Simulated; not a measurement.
System: graphite. Method: rVV10 (plane waves, PAW).

Settings: plane-wave cutoff 520 eV, 24×24×8 k mesh (along the axes of the cell as run), Fermi–Dirac smearing 0.05 eV, scalar-relativistic PAW data made under PBE.

Shape and atoms are relaxed at each volume.

Pressure at four volumes; x = ln(V/8.911 Å³). One pressure is withheld.

```tsv
V (Å³/atom)	x	P (GPa)
8.554	-0.0409	1.940
8.911	0.0000	0.000
9.089	0.0198	-0.691
9.267	0.0392	?
```

**Question.** Pass a parabola P(x) through the three rows shown, estimate the bulk modulus and its pressure derivative near zero pressure, and predict the withheld pressure.

**Answer.** Slopes between the rows: (0.000 − (1.940))/(0.0000 − (-0.0409)) = -47.43 and (-0.691 − (0.000))/(0.0198 − (0.0000)) = -34.90 GPa. Their difference over the span 0.0607 is c = 12.53/0.0607 = 206.4 GPa, so P(x) = 1.940 + (-47.43)(x − (-0.0409)) + 206.4 (x − (-0.0409))(x − (0.0000)). At the middle row B = −dP/dx = −[-47.43 + 206.4 × 0.0409] = 39.0 GPa, and B′ = dB/dP = 2c/B = 10.6. At x = 0.0392 the parabola gives -1.211 GPa; the run gives -1.228 GPa. The Birch–Murnaghan fit to the energies at all volumes has B0 = 38.8 GPa and B′ = 10.4.

Measured, for comparison: bulk modulus 33.8 ± 0.3 GPa (room temperature, no zero-point or thermal correction, our sources range from 33.8 to 35.8; as tabulated in Ouyang et al. (2019), arXiv:1912.06187). Computed (rounded) less measured: bulk modulus +15 % (+8 % to +15 % over the range).

Note: the bulk modulus comes from volumes at which shape and atoms were relaxed.
